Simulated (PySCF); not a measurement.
# A workflow on SO (sulfur oxide)

Aim: a structure relaxation (ULC-wPBE/pcseg-0), then a single-point energy (ROCCSD(T)/3-21G), then the excited states (TD-wB97M-D4/ATZP) of SO (sulfur oxide). 

The calculation is run with PySCF 2.14.0.

1 further run of the same task is left out (for a faulty analytic Hessian).

**The experiment to reproduce.**

From Huber and Herzberg, Constants of Diatomic Molecules, for the gas: bond length 1.48109 Å.

How close the calculation comes is told below.

### 1 The molecule

The species is SO (2 atoms), meant as a triplet with charge 0. SMILES: `O=S`. All atoms were displaced at random from a relaxed shape. The run starts from this shape.

Bond lengths: O1–S2 1.507 Å.

### 2 A structure relaxation at ULC-wPBE/pcseg-0 (run 1)

calc.py reads:

```python
from pyscf import gto, dft
from pyscf.geomopt.geometric_solver import kernel as optimise

molecule = gto.Mole()
molecule.atom = 'O 0.003453 0.193639 0.030710; S 0.092884 0.073818 1.530552'
molecule.charge = 0
molecule.spin = 2
molecule.max_memory = 1860
molecule.basis = 'pcseg-0'
molecule.verbose = 4
molecule.build()

mf = dft.UKS(molecule, xc='lc_wpbe')
mf.max_cycle = 100
converged, mol_eq = optimise(mf, maxsteps=100, convergence_set='GAU_TIGHT')
print('converged:', converged)
print(mol_eq.tostring())

mf.reset(mol_eq)
molecule = mol_eq
mf.kernel()
e_tot = mf.e_tot
print('E(%s) = %.9f' % ('LC-WPBE', e_tot))
```

Launch:

```console
$ OMP_NUM_THREADS=1 python calc.py
```

Output:

```text
PySCF version 2.14.0

[INPUT] num. atoms = 2
[INPUT] num. electrons = 24
[INPUT] charge = 0
[INPUT] spin (= nelec alpha-beta = 2S) = 2
[INPUT] symmetry False subgroup None
[INPUT] Mole.unit = angstrom
[INPUT] Symbol           X                Y                Z      unit          X                Y                Z       unit  Magmom
[INPUT]  1 O      0.003453000000   0.193639000000   0.030710000000 AA    0.006525224308   0.365924677035   0.058033489285 Bohr   0.0
[INPUT]  2 S      0.092884000000   0.073818000000   1.530552000000 AA    0.175525321354   0.139495803063   2.892324099405 Bohr   0.0

nuclear repulsion = 44.9384731758045
number of shells = 4
number of NR pGTOs = 42
number of NR cGTOs = 22
basis = pcseg-0
ecp = {}
Create scanner for <class 'pyscf.grad.uks.Gradients'>
Create scanner for <class 'pyscf.dft.uks.UKS'>

convergence_set           GAU_TIGHT
maxiter                   100
----------------------------------------------------------
Custom engine selected.
Bonds will be generated from interatomic distances less than 1.20 times sum of covalent radii
6 internal coordinates being used (instead of 6 Cartesians)
Internal coordinate system (atoms numbered from 1):
Distance 1-2
Translation-X 1-2
Translation-Y 1-2
Translation-Z 1-2
Rotation-A 1-2
Rotation-B 1-2
Rotation-C 1-2
> ===== Optimization Info: ====
> Job type: Energy minimization
> Maximum number of optimization cycles: 100
> Initial / maximum trust radius (Angstrom): 0.100 / 0.300
> Convergence Criteria:
> Will converge when all 5 criteria are reached:
>  |Delta-E| < 1.00e-06
>  RMS-Grad  < 1.00e-05
>  Max-Grad  < 1.50e-05
>  RMS-Disp  < 4.00e-05
>  Max-Disp  < 6.00e-05
> === End Optimization Info ===

Geometry optimization cycle 1
Cartesian coordinates (Angstrom)
 Atom        New coordinates             dX        dY        dZ
   O   0.003453   0.193639   0.030710    0.000000  0.000000  0.000000
   S   0.092884   0.073818   1.530552    0.000000 -0.000000  0.000000

WARN: Mole.unit (angstrom) is changed to Bohr

New geometry
   1 O      0.003453000000   0.193639000000   0.030710000000 AA    0.006525224308   0.365924677035   0.058033489285 Bohr
   2 S      0.092884000000   0.073818000000   1.530552000000 AA    0.175525321354   0.139495803063   2.892324099405 Bohr

******** <class 'pyscf.scf.hf.UKS_Scanner'> ********
method = UKS_Scanner
initial guess = minao
damping factor = 0
level_shift factor = 0
DIIS = <class 'pyscf.scf.diis.CDIIS'>
diis_start_cycle = 1
diis_space = 8
diis_damp = 0
SCF conv_tol = 1e-09
SCF conv_tol_grad = None
SCF max_cycles = 100
direct_scf = True
direct_scf_tol = 1e-13
number electrons alpha = 13  beta = 11
XC library pyscf.dft.libxc version 7.0.0
    S. Lehtola, C. Steigemann, M. J.T. Oliveira, and M. A.L. Marques.,  SoftwareX 7, 1–5 (2018)
XC functionals = lc_wpbe
radial grids:
    Treutler-Ahlrichs [JCP 102, 346 (1995); DOI:10.1063/1.469408] (M4) radial grids

becke partition: Becke, JCP 88, 2547 (1988); DOI:10.1063/1.454033
pruning grids: <function nwchem_prune>
grids dens level: 3
symmetrized grids: False
atomic radii adjust function: <function treutler_atomic_radii_adjust>
small_rho_cutoff = 0
Set gradient conv threshold to 3.16228e-05
tot grids = 32968
init E= -472.496081543617
[... the frontier-level lines of each cycle are left out ...]


cycle= 1 E= -472.408246282646  delta_E= 0.0878  |g|= 0.348  |ddm|= 1.39
cycle= 2 E= -472.368123634785  delta_E= 0.0401  |g|= 0.519  |ddm|= 0.669
cycle= 3 E= -472.469413064388  delta_E= -0.101  |g|= 0.0222  |ddm|= 0.369
cycle= 4 E= -472.469968787862  delta_E= -0.000556  |g|= 0.0134  |ddm|= 0.0502
cycle= 5 E= -472.470120618204  delta_E= -0.000152  |g|= 0.00592  |ddm|= 0.021
cycle= 6 E= -472.470166845002  delta_E= -4.62e-05  |g|= 0.00127  |ddm|= 0.0153
cycle= 7 E= -472.470170575783  delta_E= -3.73e-06  |g|= 0.000179  |ddm|= 0.00514
cycle= 8 E= -472.470170649581  delta_E= -7.38e-08  |g|= 2.98e-05  |ddm|= 0.000633
cycle= 9 E= -472.470170646447  delta_E= 3.13e-09  |g|= 9.78e-06  |ddm|= 0.000106
cycle= 10 E= -472.470170646658  delta_E= -2.11e-10  |g|= 2.27e-06  |ddm|= 4.11e-05
Extra cycle  E= -472.470170646665  delta_E= -7.28e-12  |g|= 1.57e-06  |ddm|= 6.62e-06
converged SCF energy = -472.470170646665  <S^2> = 2.003207  2S+1 = 3.0021372

******** <class 'pyscf.grad.rhf.Gradients_Scanner'> for <class 'pyscf.scf.hf.UKS_Scanner'> ********
unit = Eh/Bohr
grid_response = False
--------------- UKS_Scanner gradients ---------------
         x                y                z
0 O     0.0056532564    -0.0075599654     0.0946845553
1 S    -0.0056422075     0.0075667670    -0.0947199774
----------------------------------------------
cycle 1: E = -472.470170647  dE = -472.47  norm(grad) = 0.134593
Step    0 : Gradient = 9.517e-02/9.519e-02 (rms/max) Energy = -472.4701706467
Hessian Eigenvalues: 5.00000e-02 5.00000e-02 5.00000e-02 ... 5.00000e-02 5.00000e-02 7.43166e-01

Geometry optimization cycle 2
Cartesian coordinates (Angstrom)
 Atom        New coordinates             dX        dY        dZ
   O   0.001303   0.196205  -0.002635   -0.002150  0.002566 -0.033345
   S   0.094800   0.071108   1.564647    0.001916 -0.002710  0.034095
New geometry
   1 O      0.001302944150   0.196204624524  -0.002634946357 AA    0.002462207598   0.370773004723  -0.004979326968 Bohr
   2 S      0.094800183798   0.071108405161   1.564646728741 AA    0.179146383937   0.134375410908   2.956753799018 Bohr

[... 39 lines left out ...]
converged SCF energy = -472.477164194818  <S^2> = 2.0033301  2S+1 = 3.0022193
[... 59 lines left out ...]
converged SCF energy = -472.477502530394  <S^2> = 2.0033665  2S+1 = 3.0022435
[... 58 lines left out ...]
converged SCF energy = -472.477516761156  <S^2> = 2.0033769  2S+1 = 3.0022504
[... 57 lines left out ...]
converged SCF energy = -472.477516779216  <S^2> = 2.003378  2S+1 = 3.0022512
[... 56 lines left out ...]
converged SCF energy = -472.477516777038  <S^2> = 2.0033782  2S+1 = 3.0022513
[... 57 lines left out ...]
converged SCF energy = -472.477516774738  <S^2> = 2.0033783  2S+1 = 3.0022514
[... 57 lines left out ...]
converged SCF energy = -472.477516776031  <S^2> = 2.0033783  2S+1 = 3.0022514
[... 56 lines left out ...]
converged SCF energy = -472.477516777975  <S^2> = 2.0033783  2S+1 = 3.0022513
[... 13 lines left out ...]
Geometry optimization cycle 10
Cartesian coordinates (Angstrom)
 Atom        New coordinates             dX        dY        dZ
   O  -0.000399   0.196011  -0.010852    0.000009  0.000002  0.000012
   S   0.094724   0.070195   1.576991   -0.000009 -0.000002 -0.000013
New geometry
   1 O     -0.000398668868   0.196010673347  -0.010851682629 AA   -0.000753374974   0.370406490118  -0.020506708160 Bohr
   2 S      0.094723535960   0.070195407721   1.576991364583 AA    0.179001540516   0.132650095794   2.980081779867 Bohr

******** <class 'pyscf.scf.hf.UKS_Scanner'> ********
method = UKS_Scanner
initial guess = minao
damping factor = 0
level_shift factor = 0
DIIS = <class 'pyscf.scf.diis.CDIIS'>
diis_start_cycle = 1
diis_space = 8
diis_damp = 0
SCF conv_tol = 1e-09
SCF conv_tol_grad = None
SCF max_cycles = 100
direct_scf = True
direct_scf_tol = 1e-13
number electrons alpha = 13  beta = 11
XC library pyscf.dft.libxc version 7.0.0
    S. Lehtola, C. Steigemann, M. J.T. Oliveira, and M. A.L. Marques.,  SoftwareX 7, 1–5 (2018)
XC functionals = lc_wpbe
radial grids:
    Treutler-Ahlrichs [JCP 102, 346 (1995); DOI:10.1063/1.469408] (M4) radial grids

becke partition: Becke, JCP 88, 2547 (1988); DOI:10.1063/1.454033
pruning grids: <function nwchem_prune>
grids dens level: 3
symmetrized grids: False
atomic radii adjust function: <function treutler_atomic_radii_adjust>
small_rho_cutoff = 0
Set gradient conv threshold to 3.16228e-05
tot grids = 32968
init E= -472.477529344893
cycle= 1 E= -472.477516779523  delta_E= 1.26e-05  |g|= 1.68e-05  |ddm|= 3.78e-05
cycle= 2 E= -472.477516779397  delta_E= 1.26e-10  |g|= 2.5e-05  |ddm|= 2.78e-05
Extra cycle  E= -472.477516778983  delta_E= 4.14e-10  |g|= 4.17e-05  |ddm|= 4.31e-05
converged SCF energy = -472.477516778983  <S^2> = 2.0033782  2S+1 = 3.0022513

******** <class 'pyscf.grad.rhf.Gradients_Scanner'> for <class 'pyscf.scf.hf.UKS_Scanner'> ********
unit = Eh/Bohr
grid_response = False
--------------- UKS_Scanner gradients ---------------
         x                y                z
0 O     0.0000054612     0.0000082804    -0.0000359854
1 S     0.0000048218    -0.0000019117     0.0000101821
----------------------------------------------
cycle 10: E = -472.477516779  dE = -1.00709e-09  norm(grad) = 3.90374e-05
Step    9 : Displace = 1.296e-05/1.296e-05 (rms/max) Trust = 1.245e-05 (+) Grad = 2.345e-05/2.345e-05 (rms/max) E (change) = -472.4775167790 (-1.007e-09) Quality = 0.726
Hessian Eigenvalues: 4.90763e-02 5.00000e-02 5.00000e-02 ... 5.00000e-02 3.37792e-01 1.19127e+00

Geometry optimization cycle 11
Cartesian coordinates (Angstrom)
 Atom        New coordinates             dX        dY        dZ
   O  -0.000382   0.196015  -0.010838    0.000017  0.000005  0.000014
   S   0.094706   0.070190   1.576980   -0.000018 -0.000005 -0.000012
New geometry
   1 O     -0.000381968137   0.196015183474  -0.010837910550 AA   -0.000721815168   0.370415013022  -0.020480682703 Bohr
   2 S      0.094706006970   0.070190384640   1.576979672232 AA    0.178968415525   0.132640603547   2.980059684525 Bohr

******** <class 'pyscf.scf.hf.UKS_Scanner'> ********
method = UKS_Scanner
initial guess = minao
damping factor = 0
level_shift factor = 0
DIIS = <class 'pyscf.scf.diis.CDIIS'>
diis_start_cycle = 1
diis_space = 8
diis_damp = 0
SCF conv_tol = 1e-09
SCF conv_tol_grad = None
SCF max_cycles = 100
direct_scf = True
direct_scf_tol = 1e-13
number electrons alpha = 13  beta = 11
XC library pyscf.dft.libxc version 7.0.0
    S. Lehtola, C. Steigemann, M. J.T. Oliveira, and M. A.L. Marques.,  SoftwareX 7, 1–5 (2018)
XC functionals = lc_wpbe
radial grids:
    Treutler-Ahlrichs [JCP 102, 346 (1995); DOI:10.1063/1.469408] (M4) radial grids

becke partition: Becke, JCP 88, 2547 (1988); DOI:10.1063/1.454033
pruning grids: <function nwchem_prune>
grids dens level: 3
symmetrized grids: False
atomic radii adjust function: <function treutler_atomic_radii_adjust>
small_rho_cutoff = 0
Set gradient conv threshold to 3.16228e-05
tot grids = 32968
init E= -472.477529684323
cycle= 1 E= -472.477516799107  delta_E= 1.29e-05  |g|= 5.44e-05  |ddm|= 6.84e-05
cycle= 2 E= -472.477516777116  delta_E= 2.2e-08  |g|= 9.1e-05  |ddm|= 9.52e-05
cycle= 3 E= -472.477516780244  delta_E= -3.13e-09  |g|= 1.86e-06  |ddm|= 5.77e-05
cycle= 4 E= -472.477516780251  delta_E= -7.28e-12  |g|= 6.43e-07  |ddm|= 4.9e-06
Extra cycle  E= -472.477516780253  delta_E= -1.59e-12  |g|= 4.25e-07  |ddm|= 1.43e-06
converged SCF energy = -472.477516780253  <S^2> = 2.0033781  2S+1 = 3.0022512

******** <class 'pyscf.grad.rhf.Gradients_Scanner'> for <class 'pyscf.scf.hf.UKS_Scanner'> ********
unit = Eh/Bohr
grid_response = False
--------------- UKS_Scanner gradients ---------------
         x                y                z
0 O     0.0000070191     0.0000060473    -0.0000082289
1 S     0.0000032779     0.0000003288    -0.0000175685
----------------------------------------------
cycle 11: E = -472.47751678  dE = -1.27022e-09  norm(grad) = 2.17499e-05
Step   10 : Displace = 1.331e-05/1.331e-05 (rms/max) Trust = 1.245e-05 (=) Grad = 4.999e-06/4.999e-06 (rms/max) E (change) = -472.4775167803 (-1.270e-09) Quality = 1.448
Hessian Eigenvalues: 4.90763e-02 5.00000e-02 5.00000e-02 ... 5.00000e-02 3.37792e-01 1.19127e+00
Converged! =D

converged: True
O          -0.00038197        0.19601518       -0.01083791
S           0.09470601        0.07019038        1.57697967

******** <class 'pyscf.dft.uks.UKS'> ********
method = UKS
initial guess = minao
damping factor = 0
level_shift factor = 0
DIIS = <class 'pyscf.scf.diis.CDIIS'>
diis_start_cycle = 1
diis_space = 8
diis_damp = 0
SCF conv_tol = 1e-09
SCF conv_tol_grad = None
SCF max_cycles = 100
direct_scf = True
direct_scf_tol = 1e-13
number electrons alpha = 13  beta = 11
XC library pyscf.dft.libxc version 7.0.0
    S. Lehtola, C. Steigemann, M. J.T. Oliveira, and M. A.L. Marques.,  SoftwareX 7, 1–5 (2018)
XC functionals = lc_wpbe
radial grids:
    Treutler-Ahlrichs [JCP 102, 346 (1995); DOI:10.1063/1.469408] (M4) radial grids

becke partition: Becke, JCP 88, 2547 (1988); DOI:10.1063/1.454033
pruning grids: <function nwchem_prune>
grids dens level: 3
symmetrized grids: False
atomic radii adjust function: <function treutler_atomic_radii_adjust>
small_rho_cutoff = 0
Set gradient conv threshold to 3.16228e-05
tot grids = 32968
init E= -472.342702262467


cycle= 1 E= -472.409133003425  delta_E= -0.0664  |g|= 0.359  |ddm|= 1.33
cycle= 2 E= -472.329382285258  delta_E= 0.0798  |g|= 0.61  |ddm|= 0.722
cycle= 3 E= -472.476481072134  delta_E= -0.147  |g|= 0.0263  |ddm|= 0.422
cycle= 4 E= -472.477180073283  delta_E= -0.000699  |g|= 0.0162  |ddm|= 0.0503
cycle= 5 E= -472.477416512865  delta_E= -0.000236  |g|= 0.00747  |ddm|= 0.0244
cycle= 6 E= -472.477507057852  delta_E= -9.05e-05  |g|= 0.00173  |ddm|= 0.0209
cycle= 7 E= -472.477516563454  delta_E= -9.51e-06  |g|= 0.000292  |ddm|= 0.00829
cycle= 8 E= -472.477516765029  delta_E= -2.02e-07  |g|= 6.99e-05  |ddm|= 0.00108
cycle= 9 E= -472.47751677822  delta_E= -1.32e-08  |g|= 2.67e-05  |ddm|= 0.000264
cycle= 10 E= -472.477516780197  delta_E= -1.98e-09  |g|= 5.59e-06  |ddm|= 0.000129
cycle= 11 E= -472.477516780253  delta_E= -5.57e-11  |g|= 5.89e-07  |ddm|= 2.53e-05
Extra cycle  E= -472.477516780254  delta_E= -6.82e-13  |g|= 2.91e-07  |ddm|= 1.6e-06
converged SCF energy = -472.477516780254  <S^2> = 2.0033781  2S+1 = 3.0022512
E(LC-WPBE) = -472.477516780
```

It took 13 s on 1 thread of Arm Neoverse V1, shared host; peak memory 0.23 GiB.

Step by step:

```
step  energy from the first frame kept (eV)  largest force (eV/Å)
   0                                 0.0000                4.8948
   1                                -0.1903                0.9515
   2                                -0.1995                0.1886
   3                                -0.1999                0.0103
   4                                -0.1999                0.0008
   5                                -0.1999                0.0030
   6                                -0.1999                0.0040
   7                                -0.1999                0.0037
   8                                -0.1999                0.0028
   9                                -0.1999                0.0019
  10                                -0.1999                0.0009
```

After the run. Bond lengths: O1–S2 1.596 Å.

(Continued in part 2 of 2.)
